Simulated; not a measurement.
**N₂ (singlet): one geometry, many settings at distance N1–N2 = 1.201 Å**

What do other methods and options give for N₂ (singlet) at this geometry, and how long do they take?

Computed with an electronic-structure code, Gaussian basis. Level: the settings change from run to run.

10 further runs of the same task are left out: 8 that didn't finish, 2 set aside as unsound or not needed.

### 1 The system

The geometry derives from a PBE0/def2-TZVP stationary point (not a proven minimum). One bond is set to the value named and the two fragments are kept rigid.

2 atoms, charge 0, spin multiplicity 1.

Atoms are counted from 1 here; the program's logs count them from 0.

Bond lengths: N1–N2 1.201 Å.

Geometry (Å):

```xyz
2
N2
N     0.0000    0.0000    0.0000
N     0.0000    0.0000    1.2010
```

### 2 HF/def2-SVPD

Input file in.yaml:

```yaml
crystal:
  periodic: [false, false, false]
  atoms:
    - {symbol: N, position_ang: [0.000000, 0.000000, 0.000000]}
    - {symbol: N, position_ang: [0.000000, 0.000000, 1.201000]}
basis:
  gaussian: {orbitals: def2-SVPD}
magnetization: {spin_polarized: false}
hamiltonian: {xc: hf}
output: {orbitals: {seedname: orbitals}}
```

The run is started by

```sh
> dft run in.yaml --threads 1 --pin off --events-out ev --progress --plain --max-ram 2393MiB
```

The log of the run:

```text
Functional definition: HF
  name "HF"
  cite "Fock, Z. Phys. 61, 126 (1930) doi:10.1007/BF01340294"
  parent pbe
  exchange = exact_x
  correlation = 0
464 factors; their error is unknown
mean field evaluation 1: about -2960.5679 eV, gradient 1.0e1 eV
mean field evaluation 2: about -2960.8509 eV, gradient 2.6e0 eV
mean field evaluation 4: about -2960.8753 eV, gradient 5.9e-2 eV
mean field evaluation 8: about -2960.6411 eV, gradient 1.0e1 eV
mean field -2960.95791093 eV, -108.8131962174 hartree, gradient 1.3e-5 eV, S^2 0.000000; 0 other end points of the search recorded, 0 dependent functions left out
reference -2960.95791093 eV, -108.8131962174 hartree; 7, 7 occupied and 33, 33 virtual orbitals, 464 factors
Total energy: -2960.95791093 eV, -108.8131962174 hartree
```

Run time: 0.09 s. Hardware: 1 thread of Intel Xeon Platinum 8488C, shared host.

### 3 BCCD/cc-pVTZ

Input file in.yaml:

```yaml
crystal:
  periodic: [false, false, false]
  atoms:
    - {symbol: N, position_ang: [0.000000, 0.000000, 0.000000]}
    - {symbol: N, position_ang: [0.000000, 0.000000, 1.201000]}
basis:
  gaussian: {orbitals: cc-pVTZ}
magnetization: {spin_polarized: false}
hamiltonian: {xc: {name: B3LYP}}
correlation: {method: bccd, electrons: outside_noble_gas}
```

Same command.

The log of the run (excerpt; [...] marks lines left out):

```text
Functional definition: B3LYP
  name "B3LYP"
  cite "Stephens, Devlin, Chabalowski & Frisch, J. Phys. Chem. 98, 11623 (1994) doi:10.1021/j100096a001"
  cite "Becke, Phys. Rev. A 38, 3098 (1988) doi:10.1103/PhysRevA.38.3098"
  cite "Lee, Yang & Parr, Phys. Rev. B 37, 785 (1988) doi:10.1103/PhysRevB.37.785"
  cite "Vosko, Wilk & Nusair, Can. J. Phys. 58, 1200 (1980) doi:10.1139/p80-159"
[...]
363 factors; integrals over basis functions are off by at most 1.1e-3 eV
[...]
mean field -2980.78702042 eV, -109.5419025502 hartree, gradient 7.6e-7 eV, S^2 0.000000; 0 other end points of the search recorded, 0 dependent functions left out
2 core orbitals not correlated: weight in the atoms' cores, before any rotation towards them, 1.000 or more for the frozen orbitals, at most 0.000 for the correlated occupied ones
reference -2963.96892802 eV, -108.9238490545 hartree; 5, 5 occupied and 53, 53 virtual orbitals, 363 factors
second order -11.61912613 eV of doubles, -0.35132782 eV of singles
cycle   1  -10.26592017 eV  change     1.7e0 eV  update   1.3e-1
[...]
cycle  10  -11.01040341 eV  change   -3.8e-6 eV  update   7.9e-7
Total energy: -2974.97933143 eV, -109.3284739167 hartree
```

Run time: 0.75 s. Hardware: 1 thread of Intel Xeon Platinum 8488C, shared host.

From the report: correlation -11.0104 eV; largest double amplitude 0.12.

### 4 CCSDT(Q) on RHF/STO-3G

Input file in.yaml:

```yaml
crystal:
  periodic: [false, false, false]
  atoms:
    - {symbol: N, position_ang: [0.000000, 0.000000, 0.000000]}
    - {symbol: N, position_ang: [0.000000, 0.000000, 1.201000]}
basis:
  gaussian: {orbitals: STO-3G}
magnetization: {spin_polarized: false}
correlation: {method: ccsdt_q, electrons: valence}
accuracy: high
scf: {lower_state_search: off}
output: {forces: true}
```

Same command.

The log of the run (excerpt; [...] marks lines left out):

```text
Functional definition: HF
  name "HF"
  cite "Fock, Z. Phys. 61, 126 (1930) doi:10.1007/BF01340294"
  parent pbe
[...]
149 factors; integrals over basis functions are off by at most 1.2e-8 eV
[...]
mean field -2924.88166620 eV, -107.4874186769 hartree, gradient 8.5e-8 eV, S^2 0.000000; 0 other end points of the search recorded, 0 dependent functions left out; unrestricted orbitals would lower it
2 core orbitals not correlated: weight in the atoms' cores, before any rotation towards them, 1.000 or more for the frozen orbitals, at most 0.000 for the correlated occupied ones
reference -2924.88166620 eV, -107.4874186769 hartree; 5, 5 occupied and 3, 3 virtual orbitals, 149 factors
second order -5.31864985 eV of doubles, -0.00000000 eV of singles
cycle   1  -4.69932924 eV  change    6.2e-1 eV  update   7.2e-2
[...]
cycle  21  -5.05873835 eV  change   2.7e-10 eV  update  2.5e-10
perturbative correction -0.10000326 eV, -0.0036750521 hartree
[...]
Total energy: -2930.04040782 eV, -107.6769989346 hartree
Atom 0 at     0.000000     0.000000     0.000000 Å, force     0.000000     0.000000     0.692202 eV/Å
Atom 1 at     0.000000     0.000000     1.201000 Å, force    -0.000000    -0.000000    -0.692202 eV/Å
Dipole moment:     0.000000    -0.000000     0.000000 e Å
Checks for a lower state left out: starts, cluster_reference, orbital_swaps, neighbouring_geometries, increment
```

It took 0.87 s on 1 thread of Intel Xeon Platinum 8488C, shared host.

From the report: correlation -5.1587 eV; T1 0.004; largest double amplitude 0.16.

### 5 CCSD/cc-pVDZ

Input file in.yaml:

```yaml
crystal:
  periodic: [false, false, false]
  atoms:
    - {symbol: N, position_ang: [0.000000, 0.000000, 0.000000]}
    - {symbol: N, position_ang: [0.000000, 0.000000, 1.201000]}
basis:
  gaussian: {orbitals: cc-pVDZ}
magnetization: {spin_polarized: true, initial_magnetization: 0}
hamiltonian: {xc: {name: PBE0}}
correlation: {method: ccsd, electrons: valence}
scf: {omitted_lower_state_checks: [cluster_reference]}
```

Launched as before.

The log of the run (excerpt; [...] marks lines left out):

```text
Functional definition: PBE0
  name "PBE0"
  cite "Adamo & Barone, J. Chem. Phys. 110, 6158 (1999) doi:10.1063/1.478522"
  cite "Perdew, Burke & Ernzerhof, Phys. Rev. Lett. 77, 3865 (1996) doi:10.1103/PhysRevLett.77.3865"
  parent pbe
[...]
276 factors; integrals over basis functions are off by at most 1.0e-3 eV
[...]
mean field -2976.57998841 eV, -109.3872969758 hartree, gradient 7.0e-7 eV, S^2 0.000000; 0 other end points of the search recorded, 0 dependent functions left out
2 core orbitals not correlated: weight in the atoms' cores, before any rotation towards them, 1.000 or more for the frozen orbitals, at most 0.000 for the correlated occupied ones
reference -2963.46266677 eV, -108.9052442967 hartree; 5, 5 occupied and 21, 21 virtual orbitals, 276 factors
second order -9.67618573 eV of doubles, -0.18280880 eV of singles
cycle   1  -8.58801351 eV  change     1.3e0 eV  update   1.2e-1
[...]
cycle   9  -9.23126906 eV  change   -1.3e-6 eV  update   1.5e-6
Total energy: -2972.69393584 eV, -109.2444871776 hartree
Checks for a lower state left out: cluster_reference
```

Wall time 0.45 s (1 thread of Intel Xeon Platinum 8488C, shared host).

From the report: ⟨S²⟩ of the determinant 0.000 (pure singlet: 0.00); correlation -9.2313 eV; T1 0.003; largest double amplitude 0.13. The orbitals are Kohn-Sham ones, so correlation energy and T1 don't compare with those on Hartree-Fock orbitals.

### 6 NEVPT4(SD)(2,7)/6-31G*

Input file in.yaml:

```yaml
crystal:
  periodic: [false, false, false]
  atoms:
    - {symbol: N, position_ang: [0.000000, 0.000000, 0.000000]}
    - {symbol: N, position_ang: [0.000000, 0.000000, 1.201000]}
basis:
  gaussian: {orbitals: "6-31G*"}
correlation: {method: fic_nevpt4_sd, electrons: outside_noble_gas, active_space: {window: {electrons: 2, orbitals: 7}}}
accuracy: high
```

The command is unchanged.

The log of the run:

```text
Functional definition: HF
  name "HF"
  cite "Fock, Z. Phys. 61, 126 (1930) doi:10.1007/BF01340294"
  parent pbe
  exchange = exact_x
  correlation = 0
532 factors; integrals over basis functions are off by at most 2.7e-9 eV
mean field evaluation 1: about -2963.0979 eV, gradient 1.0e1 eV
mean field evaluation 2: about -2963.0986 eV, gradient 1.0e1 eV
mean field evaluation 4: about -2963.3860 eV, gradient 6.3e-1 eV
mean field evaluation 8: about -2963.3872 eV, gradient 2.4e-8 eV
mean field -2963.38719812 eV, -108.9024708749 hartree, gradient 1.3e-8 eV, S^2 0.000000; 0 other end points of the search recorded, 0 dependent functions left out; unrestricted orbitals would lower it
reference -2963.38719812 eV, -108.9024708749 hartree; 7, 7 occupied and 23, 23 virtual orbitals, 532 factors
state -2964.61324188 eV, -108.9475271520 hartree
state -2964.61324188 eV, -108.9475271520 hartree; corrected -2972.78660988 eV, -109.2478928860 hartree
Total energy: -2972.78660988 eV, -109.2478928860 hartree
```

Run time: 2.3 s. Hardware: 1 thread of Intel Xeon Platinum 8488C, shared host.

From the report: 15 determinants; active occupations 1.91, 0.09, 0.00, 0.00, 0.00, 0.00, 0.00.

### 7 All runs side by side

```tsv
level	correlated	functions	energy (eV)	time
HF/def2-SVPD		40	-2960.9579	0.09 s
BCCD/cc-pVTZ (on B3LYP orbitals)	outside noble gas	60	-2974.9793	0.75 s
CCSDT(Q) on RHF/STO-3G	valence	10	-2930.0404	0.87 s
CCSD/cc-pVDZ (on PBE0 orbitals)	valence	28	-2972.6939	0.45 s
NEVPT4(SD)(2,7)/6-31G*	outside noble gas	30	-2972.7866	2.3 s
```

### 8 What came out

```
quantity                          value
    runs                              5
quickest           HF/def2-SVPD, 0.09 s
 slowest  NEVPT4(SD)(2,7)/6-31G*, 2.3 s
```

**Reading.** Total energies in different bases, with other cores or another treatment of relativity can't be set against each other. NEVPT4(SD)(2,7)/6-31G* took 25 times as long as HF/def2-SVPD; the jobs differ in more than the method.
